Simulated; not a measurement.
System: rock-salt ScN. Method: LDA (plane waves, PAW).

Settings: plane-wave cutoff 520 eV, 14×14×14 k mesh, Fermi–Dirac smearing 0.01 eV, scalar-relativistic PAW data made under PBE.

A third-order Birch–Murnaghan fit to the energies gives V0 = 10.849 Å³/atom, B0 = 228 GPa, B′ = 4.0.

| V (Å³/atom) | P (GPa) |
|---|---|
| 10.199 | ___ |
| 10.416 | ___ |
| 10.633 | 4.77 |
| 10.850 | -0.01 |
| 11.067 | -4.35 |
| 11.284 | ___ |
| 11.501 | -11.80 |

Problem. Estimate the withheld pressures from this fit; the answers are the runs' own values.

Solution. 
- 10.199, P (GPa): 15.94
- 10.416, P (GPa): 10.05
- 11.284, P (GPa): -8.27

The formula P = (3/2) B0 (x^(7/3) − x^(5/3)) [1 + (3/4)(B′ − 4)(x^(2/3) − 1)] with x = V0/V meets the computed pressures within 0.05 GPa when these rounded values are put in.

Measured, for comparison: equilibrium volume per atom 11.40 Å³/atom (room temperature, not corrected to a static lattice; as tabulated in Ekuma et al. (2012), arXiv:1206.4277). Computed less measured: equilibrium volume per atom -4.8 %.

Note: this level leaves the solid without a gap, although one is measured.

Static lattice: no zero-point or thermal effects.

The program is an electronic-structure code.
